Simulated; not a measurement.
# BNH (doublet): from Hartree-Fock to the top rungs at angle B1–N2–H3 = 84.1°, 6-31G

How much of the correlation energy of BNH (doublet) does each wave-function method recover here?

The runs use an electronic-structure code, Gaussian basis; 6-31G, core rule «outside noble gas», up to 2 orbitals frozen.

Plan: UHF; CCSD(T) on ROHF; CCSD(T) on UHF; BCCD(T) on ROHF; CISD; CCSDT(Q) on ROHF; CCSDT(Q) on UHF; CCSDTQ on ROHF; CASSCF and MRCISD+Q, 3 electrons in 3 orbitals; CASSCF and NEVPT2, 3 electrons in 3 orbitals; CASSCF and MRCISD+Q, 9 electrons in 9 orbitals; CASSCF and NEVPT2, 9 electrons in 9 orbitals; Full CI.

15 further runs of the same task are left out: 2 for a known fault of the program, 1 for a mislabelled method, 8 that didn't finish, 4 set aside as unsound or not needed.

## Step 1: The geometry

The geometry derives from a PBE0/def2-TZVP stationary point (not a proven minimum). One angle is set to the value named; bond lengths are kept.

3 atoms, charge 0, spin multiplicity 2.

Atoms are counted from 1 here; the program's logs count them from 0.

Bond lengths: B1–N2 1.234 Å, N2–H3 0.993 Å. Angles: B1–N2–H3 84.1°.

In the tables R marks a restricted open-shell determinant and U an unrestricted one; 'pair' is the active space of 3 electrons in 3 orbitals; 'valence' is the active space of 9 electrons in 9 orbitals; energies count from the table's Hartree-Fock row.

## Step 2: UHF

The input, in.yaml:

```yaml
crystal:
  periodic: [false, false, false]
  atoms:
    - {symbol: B, position_ang: [0.503772, 0.000000, 0.506291]}
    - {symbol: N, position_ang: [-0.412213, 0.000000, -0.319913]}
    - {symbol: H, position_ang: [0.324882, 0.000000, -0.984762]}
basis:
  gaussian: {orbitals: 6-31G}
magnetization: {spin_polarized: true, initial_magnetization: 1}
hamiltonian: {xc: hf}
output: {orbitals: {seedname: orbitals}}
```

Launch:

```console
$ dft run in.yaml --threads 1 --pin off --events-out ev --progress --plain --max-ram 2393MiB
```

The program printed:

```text
Functional definition: HF
  name "HF"
  cite "Fock, Z. Phys. 61, 126 (1930) doi:10.1007/BF01340294"
  parent pbe
  exchange = exact_x
  correlation = 0
290 factors; integrals over basis functions are off by at most 2.0e-4 eV
mean field evaluation 1: about -2161.1907 eV, gradient 2.5e1 eV
mean field evaluation 2: about -2161.1944 eV, gradient 2.5e1 eV
mean field evaluation 4: about -2164.3837 eV, gradient 2.9e0 eV
mean field evaluation 8: about -2164.7279 eV, gradient 4.2e-1 eV
mean field evaluation 16: about -2162.3782 eV, gradient 3.2e0 eV
mean field -2164.74407099 eV, -79.5528772927 hartree, gradient 2.8e-5 eV, S^2 0.843812; 0 other end points of the search recorded, 0 dependent functions left out
reference -2164.74407099 eV, -79.5528772927 hartree; 7, 6 occupied and 13, 14 virtual orbitals, 290 factors
Total energy: -2164.74407099 eV, -79.5528772927 hartree
```

It took 0.12 s on 1 thread of Arm Neoverse V1, shared host.

From the report: ⟨S²⟩ of the determinant 0.844 (pure doublet: 0.75).

## Step 3: CCSD(T) on ROHF

Changes to in.yaml since step 2:

```diff
@@ -8,4 +8,3 @@
   gaussian: {orbitals: 6-31G}
-magnetization: {spin_polarized: true, initial_magnetization: 1}
-hamiltonian: {xc: hf}
-output: {orbitals: {seedname: orbitals}}
+magnetization: {spin_polarized: false, initial_magnetization: 1}
+correlation: {method: ccsd_t, electrons: outside_noble_gas}
```

Same command.

The program printed (excerpt; [...] marks lines left out):

```text
Functional definition: HF
  name "HF"
  cite "Fock, Z. Phys. 61, 126 (1930) doi:10.1007/BF01340294"
  parent pbe
[...]
290 factors; integrals over basis functions are off by at most 2.0e-4 eV
[...]
mean field -2164.60637184 eV, -79.5478169421 hartree, gradient 3.1e-6 eV, S^2 0.750000; 4 other end points of the search recorded, 0 dependent functions left out
[...]
determinant -2164.60637184 eV, -79.5478169421 hartree, with singles and doubles -2169.15665915 eV, -79.7150369166 hartree
determinant -2162.56262013 eV, -79.4727104522 hartree, with singles and doubles -2166.44812004 eV, -79.6154999402 hartree
2 core orbitals not correlated: weight in the atoms' cores, before any rotation towards them, 1.000 or more for the frozen orbitals, at most 0.000 for the correlated occupied ones
reference -2164.60637184 eV, -79.5478169421 hartree; 5, 4 occupied and 13, 14 virtual orbitals, 290 factors
second order -4.21822390 eV of doubles, -0.02827570 eV of singles
cycle   1  -4.55064660 eV  change   -3.6e-4 eV  update   2.4e-3
[...]
cycle   9  -4.55247375 eV  change    4.7e-6 eV  update   3.8e-6
perturbative correction -0.17155435 eV, -0.0063045061 hartree
Total energy: -2169.33039994 eV, -79.7214217727 hartree
```

Wall time 0.6 s (1 thread of Arm Neoverse V1, shared host).

From the report: correlation -4.7240 eV; T1 0.037; largest double amplitude 0.10.

## Step 4: CCSD(T) on UHF

Changes to in.yaml since step 3:

```diff
@@ -8,3 +8,3 @@
   gaussian: {orbitals: 6-31G}
-magnetization: {spin_polarized: false, initial_magnetization: 1}
+magnetization: {spin_polarized: true, initial_magnetization: 1}
 correlation: {method: ccsd_t, electrons: outside_noble_gas}
```

Launched as before.

The program printed (excerpt; [...] marks lines left out):

```text
Functional definition: HF
  name "HF"
  cite "Fock, Z. Phys. 61, 126 (1930) doi:10.1007/BF01340294"
  parent pbe
[...]
290 factors; integrals over basis functions are off by at most 2.0e-4 eV
[...]
mean field -2164.74407099 eV, -79.5528772927 hartree, gradient 1.9e-6 eV, S^2 0.843811; 4 other end points of the search recorded, 0 dependent functions left out
determinant -2164.74407099 eV, -79.5528772927 hartree, with singles and doubles -2169.15754979 eV, -79.7150696471 hartree
determinant -2162.60407749 eV, -79.4742339820 hartree, with singles and doubles -2166.44838283 eV, -79.6155095975 hartree
2 core orbitals not correlated: weight in the atoms' cores, before any rotation towards them, 1.000 or more for the frozen orbitals, at most 0.000 for the correlated occupied ones
reference -2164.74407099 eV, -79.5528772927 hartree; 5, 4 occupied and 13, 14 virtual orbitals, 290 factors
second order -4.02840726 eV of doubles, -0.00000000 eV of singles
cycle   1  -4.41468291 eV  change   -1.2e-3 eV  update   2.6e-3
[...]
cycle  10  -4.41786636 eV  change    3.8e-6 eV  update   2.6e-6
perturbative correction -0.16185800 eV, -0.0059481719 hartree
Total energy: -2169.32379535 eV, -79.7211790587 hartree
```

Wall time 0.63 s (1 thread of Arm Neoverse V1, shared host).

From the report: ⟨S²⟩ of the determinant 0.844 (pure doublet: 0.75); correlation -4.5797 eV; T1 0.043; largest double amplitude 0.10.

## Step 5: BCCD(T) on ROHF

Changes to in.yaml since step 4:

```diff
@@ -8,3 +8,3 @@
   gaussian: {orbitals: 6-31G}
-magnetization: {spin_polarized: true, initial_magnetization: 1}
-correlation: {method: ccsd_t, electrons: outside_noble_gas}
+magnetization: {spin_polarized: false, initial_magnetization: 1}
+correlation: {method: bccd_t, electrons: outside_noble_gas}
```

Same command.

The program printed (excerpt; [...] marks lines left out):

```text
Functional definition: HF
  name "HF"
  cite "Fock, Z. Phys. 61, 126 (1930) doi:10.1007/BF01340294"
  parent pbe
[...]
290 factors; integrals over basis functions are off by at most 2.0e-4 eV
[...]
mean field -2164.60637184 eV, -79.5478169421 hartree, gradient 3.1e-6 eV, S^2 0.750000; 4 other end points of the search recorded, 0 dependent functions left out
[...]
determinant -2164.60637184 eV, -79.5478169421 hartree, with singles and doubles -2169.15665915 eV, -79.7150369166 hartree
determinant -2162.56262013 eV, -79.4727104522 hartree, with singles and doubles -2166.44812004 eV, -79.6154999402 hartree
2 core orbitals not correlated: weight in the atoms' cores, before any rotation towards them, 1.000 or more for the frozen orbitals, at most 0.000 for the correlated occupied ones
reference -2164.60637184 eV, -79.5478169421 hartree; 5, 4 occupied and 13, 14 virtual orbitals, 290 factors
second order -4.21822390 eV of doubles, -0.02827570 eV of singles
cycle   1  -4.50955982 eV  change    4.1e-2 eV  update   2.3e-2
[...]
cycle  11  -4.51183292 eV  change   -1.6e-6 eV  update   5.4e-6
perturbative correction -0.21006467 eV, -0.0077197344 hartree
Total energy: -2169.32826943 eV, -79.7213434780 hartree
```

Wall time 0.75 s (1 thread of Arm Neoverse V1, shared host).

From the report: correlation -4.7219 eV; largest double amplitude 0.10.

## Step 6: CISD

Changes to in.yaml since step 5:

```diff
@@ -9,2 +9,2 @@
 magnetization: {spin_polarized: false, initial_magnetization: 1}
-correlation: {method: bccd_t, electrons: outside_noble_gas}
+correlation: {active_space: {ras: {orbitals: [4, 1, 13], electrons: 9, max_holes: 2, max_particles: 2}, fixed_orbitals: true}}
```

Same command.

The program printed:

```text
Functional definition: HF
  name "HF"
  cite "Fock, Z. Phys. 61, 126 (1930) doi:10.1007/BF01340294"
  parent pbe
  exchange = exact_x
  correlation = 0
290 factors; integrals over basis functions are off by at most 2.0e-4 eV
mean field evaluation 1: about -2161.2167 eV, gradient 3.3e1 eV
mean field evaluation 2: about -2161.2203 eV, gradient 3.3e1 eV
mean field evaluation 4: about -2164.2778 eV, gradient 5.5e0 eV
mean field evaluation 8: about -2164.6060 eV, gradient 1.9e-1 eV
mean field evaluation 16: about -2162.5631 eV, gradient 7.1e-2 eV
mean field evaluation 32: about -2162.5626 eV, gradient 3.7e-1 eV
mean field -2164.60637184 eV, -79.5478169421 hartree, gradient 3.1e-6 eV, S^2 0.750000; 4 other end points of the search recorded, 0 dependent functions left out
reference -2164.60637184 eV, -79.5478169421 hartree; 7, 6 occupied and 13, 14 virtual orbitals, 290 factors
state -2168.89316937 eV, -79.7053538456 hartree
Total energy: -2168.89316937 eV, -79.7053538456 hartree
```

Run time: 0.48 s. Hardware: 1 thread of Arm Neoverse V1, shared host.

From the report: 3,916 determinants.

## Step 7: CCSDT(Q) on ROHF

Changes to in.yaml since step 6:

```diff
@@ -9,2 +9,2 @@
 magnetization: {spin_polarized: false, initial_magnetization: 1}
-correlation: {active_space: {ras: {orbitals: [4, 1, 13], electrons: 9, max_holes: 2, max_particles: 2}, fixed_orbitals: true}}
+correlation: {method: ccsdt_q, electrons: outside_noble_gas}
```

Launched as before.

The program printed (excerpt; [...] marks lines left out):

```text
Functional definition: HF
  name "HF"
  cite "Fock, Z. Phys. 61, 126 (1930) doi:10.1007/BF01340294"
  parent pbe
[...]
465 factors; integrals over basis functions are off by at most 8.1e-8 eV
[...]
mean field -2164.60644393 eV, -79.5478195913 hartree, gradient 3.1e-6 eV, S^2 0.750000; 4 other end points of the search recorded, 0 dependent functions left out
[...]
determinant -2164.60644393 eV, -79.5478195913 hartree, with singles and doubles -2169.15673355 eV, -79.7150396509 hartree
determinant -2162.56266396 eV, -79.4727120629 hartree, with singles and doubles -2166.44817353 eV, -79.6155019059 hartree
2 core orbitals not correlated: weight in the atoms' cores, before any rotation towards them, 1.000 or more for the frozen orbitals, at most 0.000 for the correlated occupied ones
reference -2164.60644393 eV, -79.5478195913 hartree; 5, 4 occupied and 13, 14 virtual orbitals, 465 factors
second order -4.21825526 eV of doubles, -0.02827592 eV of singles
cycle   1  -4.21975838 eV  change    2.8e-2 eV  update   1.0e-1
[...]
cycle  19  -4.74496026 eV  change    2.5e-7 eV  update   4.0e-7
perturbative correction -0.00964865 eV, -0.0003545814 hartree
Total energy: -2169.36105284 eV, -79.7225482460 hartree
```

Run time: 3.2 s. Hardware: 1 thread of Arm Neoverse V1, shared host.

From the report: correlation -4.7546 eV; T1 0.036; largest double amplitude 0.11.

## Step 8: CCSDT(Q) on UHF

Changes to in.yaml since step 7:

```diff
@@ -8,3 +8,3 @@
   gaussian: {orbitals: 6-31G}
-magnetization: {spin_polarized: false, initial_magnetization: 1}
+magnetization: {spin_polarized: true, initial_magnetization: 1}
 correlation: {method: ccsdt_q, electrons: outside_noble_gas}
```

Launched as before.

The program printed (excerpt; [...] marks lines left out):

```text
Functional definition: HF
  name "HF"
  cite "Fock, Z. Phys. 61, 126 (1930) doi:10.1007/BF01340294"
  parent pbe
[...]
465 factors; integrals over basis functions are off by at most 8.1e-8 eV
[...]
mean field -2164.74414339 eV, -79.5528799532 hartree, gradient 1.9e-6 eV, S^2 0.843811; 4 other end points of the search recorded, 0 dependent functions left out
determinant -2164.74414339 eV, -79.5528799532 hartree, with singles and doubles -2169.15762496 eV, -79.7150724096 hartree
determinant -2162.60412070 eV, -79.4742355700 hartree, with singles and doubles -2166.44843598 eV, -79.6155115507 hartree
2 core orbitals not correlated: weight in the atoms' cores, before any rotation towards them, 1.000 or more for the frozen orbitals, at most 0.000 for the correlated occupied ones
reference -2164.74414339 eV, -79.5528799532 hartree; 5, 4 occupied and 13, 14 virtual orbitals, 465 factors
second order -4.02843802 eV of doubles, -0.00000000 eV of singles
cycle   1  -4.03722042 eV  change   -8.8e-3 eV  update   9.6e-2
[...]
cycle  20  -4.60755260 eV  change    2.6e-7 eV  update   2.9e-7
perturbative correction -0.01579045 eV, -0.0005802884 hartree
Total energy: -2169.36748644 eV, -79.7227846764 hartree
```

Wall time 3.3 s (1 thread of Arm Neoverse V1, shared host).

From the report: ⟨S²⟩ of the determinant 0.844 (pure doublet: 0.75); correlation -4.6233 eV; T1 0.044; largest double amplitude 0.11.

## Step 9: CCSDTQ on ROHF

Changes to in.yaml since step 8:

```diff
@@ -8,3 +8,3 @@
   gaussian: {orbitals: 6-31G}
-magnetization: {spin_polarized: true, initial_magnetization: 1}
-correlation: {method: ccsdt_q, electrons: outside_noble_gas}
+magnetization: {spin_polarized: false, initial_magnetization: 1}
+correlation: {method: ccsdtq, electrons: outside_noble_gas}
```

Same command.

The program printed (excerpt; [...] marks lines left out):

```text
Functional definition: HF
  name "HF"
  cite "Fock, Z. Phys. 61, 126 (1930) doi:10.1007/BF01340294"
  parent pbe
[...]
465 factors; integrals over basis functions are off by at most 8.1e-8 eV
[...]
mean field -2164.60644393 eV, -79.5478195913 hartree, gradient 3.1e-6 eV, S^2 0.750000; 4 other end points of the search recorded, 0 dependent functions left out
[...]
determinant -2164.60644393 eV, -79.5478195913 hartree, with singles and doubles -2169.15673355 eV, -79.7150396509 hartree
determinant -2162.56266396 eV, -79.4727120629 hartree, with singles and doubles -2166.44817353 eV, -79.6155019059 hartree
2 core orbitals not correlated: weight in the atoms' cores, before any rotation towards them, 1.000 or more for the frozen orbitals, at most 0.000 for the correlated occupied ones
reference -2164.60644393 eV, -79.5478195913 hartree; 5, 4 occupied and 13, 14 virtual orbitals, 465 factors
second order -4.21825526 eV of doubles, -0.02827592 eV of singles
cycle   1  -4.21975838 eV  change    2.8e-2 eV  update   1.0e-1
[...]
cycle  21  -4.75482387 eV  change   -8.7e-7 eV  update   4.3e-7
Total energy: -2169.36126779 eV, -79.7225561455 hartree
```

Run time: 38 s. Hardware: 1 thread of Arm Neoverse V1, shared host; peak memory 0.29 GiB.

From the report: correlation -4.7548 eV; T1 0.035; largest double amplitude 0.11.

## Step 10: CASSCF and MRCISD+Q, 3 electrons in 3 orbitals

Changes to in.yaml since step 9:

```diff
@@ -9,2 +9,2 @@
 magnetization: {spin_polarized: false, initial_magnetization: 1}
-correlation: {method: ccsdtq, electrons: outside_noble_gas}
+correlation: {method: fic_mrcisd_q, electrons: outside_noble_gas, active_space: {window: {electrons: 3, orbitals: 3}}}
```

Launched as before.

The program printed (excerpt; [...] marks lines left out):

```text
Functional definition: HF
  name "HF"
  cite "Fock, Z. Phys. 61, 126 (1930) doi:10.1007/BF01340294"
  parent pbe
[...]
290 factors; integrals over basis functions are off by at most 2.0e-4 eV
[...]
mean field -2164.60637184 eV, -79.5478169421 hartree, gradient 3.1e-6 eV, S^2 0.750000; 4 other end points of the search recorded, 0 dependent functions left out
reference -2164.60637184 eV, -79.5478169421 hartree; 7, 6 occupied and 13, 14 virtual orbitals, 290 factors
state -2165.37351602 eV, -79.5760089708 hartree
contracted CI cycle   1: correlation 0.00000000 eV, 0.0000000000 hartree, residual 1.62e1 eV
contracted CI cycle   2: correlation -3.36667854 eV, -0.1237231542 hartree, residual 3.32e0 eV
contracted CI cycle   3: correlation -3.58148662 eV, -0.1316172058 hartree, residual 1.06e0 eV
contracted CI cycle   4: correlation -3.60794131 eV, -0.1325893975 hartree, residual 4.08e-1 eV
contracted CI cycle   5: correlation -3.61280234 eV, -0.1327680370 hartree, residual 2.27e-1 eV
contracted CI cycle   6: correlation -3.61398049 eV, -0.1328113333 hartree, residual 8.80e-2 eV
contracted CI cycle   7: correlation -3.61419249 eV, -0.1328191243 hartree, residual 3.73e-2 eV
contracted CI cycle   8: correlation -3.61422658 eV, -0.1328203769 hartree, residual 1.51e-2 eV
contracted CI cycle   9: correlation -3.61423246 eV, -0.1328205931 hartree, residual 5.62e-3 eV
contracted CI cycle  10: correlation -3.61423332 eV, -0.1328206246 hartree, residual 2.17e-3 eV
contracted CI cycle  11: correlation -3.61423344 eV, -0.1328206291 hartree, residual 7.48e-4 eV
state -2165.37351602 eV, -79.5760089708 hartree; corrected -2169.25101923 eV, -79.7185045855 hartree
Total energy: -2169.25101923 eV, -79.7185045855 hartree
```

It took 0.57 s on 1 thread of Arm Neoverse V1, shared host.

From the report: 5 determinants; active occupations 1.93, 1.00, 0.07.

## Step 11: CASSCF and NEVPT2, 3 electrons in 3 orbitals

Changes to in.yaml since step 10:

```diff
@@ -9,2 +9,2 @@
 magnetization: {spin_polarized: false, initial_magnetization: 1}
-correlation: {method: fic_mrcisd_q, electrons: outside_noble_gas, active_space: {window: {electrons: 3, orbitals: 3}}}
+correlation: {method: sc_nevpt2, electrons: outside_noble_gas, active_space: {window: {electrons: 3, orbitals: 3}}}
```

The command is unchanged.

The program printed:

```text
Functional definition: HF
  name "HF"
  cite "Fock, Z. Phys. 61, 126 (1930) doi:10.1007/BF01340294"
  parent pbe
  exchange = exact_x
  correlation = 0
290 factors; integrals over basis functions are off by at most 2.0e-4 eV
mean field evaluation 1: about -2161.2167 eV, gradient 3.3e1 eV
mean field evaluation 2: about -2161.2203 eV, gradient 3.3e1 eV
mean field evaluation 4: about -2164.2778 eV, gradient 5.5e0 eV
mean field evaluation 8: about -2164.6060 eV, gradient 1.9e-1 eV
mean field evaluation 16: about -2162.5631 eV, gradient 7.1e-2 eV
mean field evaluation 32: about -2162.5626 eV, gradient 3.7e-1 eV
mean field -2164.60637184 eV, -79.5478169421 hartree, gradient 3.1e-6 eV, S^2 0.750000; 4 other end points of the search recorded, 0 dependent functions left out
reference -2164.60637184 eV, -79.5478169421 hartree; 7, 6 occupied and 13, 14 virtual orbitals, 290 factors
state -2165.37351602 eV, -79.5760089708 hartree
state -2165.37351602 eV, -79.5760089708 hartree; corrected -2168.90524295 eV, -79.7057975415 hartree
Total energy: -2168.90524295 eV, -79.7057975415 hartree
```

Run time: 0.36 s. Hardware: 1 thread of Arm Neoverse V1, shared host.

From the report: 5 determinants; active occupations 1.93, 1.00, 0.07.

## Step 12: CASSCF and MRCISD+Q, 9 electrons in 9 orbitals

Changes to in.yaml since step 11:

```diff
@@ -9,2 +9,2 @@
 magnetization: {spin_polarized: false, initial_magnetization: 1}
-correlation: {method: sc_nevpt2, electrons: outside_noble_gas, active_space: {window: {electrons: 3, orbitals: 3}}}
+correlation: {method: fic_mrcisd_q, electrons: outside_noble_gas, active_space: {window: {electrons: 9, orbitals: 9}, shells: [{species: B, l: s, shell: 2}, {species: B, l: p, shell: 2}, {species: H, l: s, shell: 1}, {species: "N", l: s, shell: 2}, {species: "N", l: p, shell: 2}]}}
```

The command is unchanged.

The program printed (excerpt; [...] marks lines left out):

```text
Functional definition: HF
  name "HF"
  cite "Fock, Z. Phys. 61, 126 (1930) doi:10.1007/BF01340294"
  parent pbe
[...]
465 factors; integrals over basis functions are off by at most 8.1e-8 eV
[...]
mean field -2164.60644393 eV, -79.5478195913 hartree, gradient 3.1e-6 eV, S^2 0.750000; 4 other end points of the search recorded, 0 dependent functions left out
reference -2164.60644393 eV, -79.5478195913 hartree; 7, 6 occupied and 13, 14 virtual orbitals, 465 factors
state -2168.14033072 eV, -79.6776875358 hartree
contracted CI cycle   1: correlation 0.00000000 eV, 0.0000000000 hartree, residual 8.39e0 eV
contracted CI cycle   2: correlation -1.09689497 eV, -0.0403101466 hartree, residual 1.89e0 eV
contracted CI cycle   3: correlation -1.14929689 eV, -0.0422358818 hartree, residual 4.39e-1 eV
contracted CI cycle   4: correlation -1.15211305 eV, -0.0423393738 hartree, residual 1.23e-1 eV
contracted CI cycle   5: correlation -1.15233176 eV, -0.0423474111 hartree, residual 3.31e-2 eV
contracted CI cycle   6: correlation -1.15234864 eV, -0.0423480314 hartree, residual 9.57e-3 eV
contracted CI cycle   7: correlation -1.15235000 eV, -0.0423480815 hartree, residual 2.88e-3 eV
contracted CI cycle   8: correlation -1.15235012 eV, -0.0423480858 hartree, residual 7.77e-4 eV
state -2168.14033072 eV, -79.6776875358 hartree; corrected -2169.31795859 eV, -79.7209645615 hartree
Total energy: -2169.31795859 eV, -79.7209645615 hartree
Checks for a lower state left out: starts, orbital_swaps
```

Wall time 4.7 s (1 thread of Arm Neoverse V1, shared host); peak memory 0.31 GiB.

From the report: 8,036 determinants; active occupations 1.99, 1.97, 1.96, 1.94, 1.01, 0.06, 0.03, 0.02, 0.02.

[end of part 1 of 2]
